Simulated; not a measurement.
According to the unnamed program at the PBE level (PAW), La₂O₃ in the La2O3 or Ni2Al3 type structure (P-3m1) relaxes to a = 3.941 Å, c = 6.188 Å. O on 2d has 4 nearest neighbours from 2.37 Å (tetrahedral); O on 1a has 6 nearest neighbours from 2.74 Å (octahedral). Its formation energy from the elements is -3.38 eV/atom, with no fitted shifts.

It is gapped at this level: 3.83 eV (indirect). The valence maximum lies on the H–A line, 26 % of the way from H and the conduction minimum at M (3 equivalent valleys). Gap from PBE with spin–orbit coupling: 3.82 eV. The electron mass is 0.74, 2.4, 4.5 mₑ (principal values). The hole mass is 1.3, 1.4, 5.0 mₑ (principal values).

The bulk modulus is 108 GPa.

Measured, for comparison: gap (eV) 5.50 [optical gap; temperature not stated; phase assumed; as given in arXiv:1208.0503] against 3.83 (3.82 with spin–orbit coupling); a (Å) 3.934 [room temperature; 300 K; as given in Juan A. Santana, Jaron T. Krogel, Paul R. C. Kent et al., The Journal of Chemical Physics (2016), arXiv:1608.06321] against 3.941; c (Å) 6.130 [temperature not stated; as given in arXiv:1107.4261] against 6.188. The calculation is for a static lattice.

The PBE relaxation kept the symmetry of its start. The references are the lowest solids computed at this level, not always the standard phases (solids in place of the gases). Scalar-relativistic: spin–orbit coupling is off unless named, which matters more the heavier the elements.

Potentials: the earlier of the program's two PAW sets.
